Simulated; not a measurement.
Question: BaZrO₃ (cubic perovskite, Pm-3m) is relaxed with DFT-PBEsol with PAW potentials. What lattice parameters of the conventional cell result?

Answer: a = 4.181 Å.

Question: Is it a metal or does it have a gap at this level?

Answer: A gap of 3.17 eV, indirect.

Measured, for comparison: gap (eV) 5.30 [optical gap; temperature not stated; as given in Woong-Jhae Lee, Hyung Joon Kim, Jeonghun Kang et al., Annual Review of Materials Research (2017), arXiv:1707.09778] against 3.17; a (Å) 4.191 [temperature not stated; as given in arXiv:1010.1170] against 4.181. The calculation is for a static lattice.

The PBEsol relaxation kept the symmetry of its start. No spin polarisation was allowed. Scalar-relativistic: spin–orbit coupling is off unless named, which matters more the heavier the elements.

Potentials: the later of the program's two PAW sets.
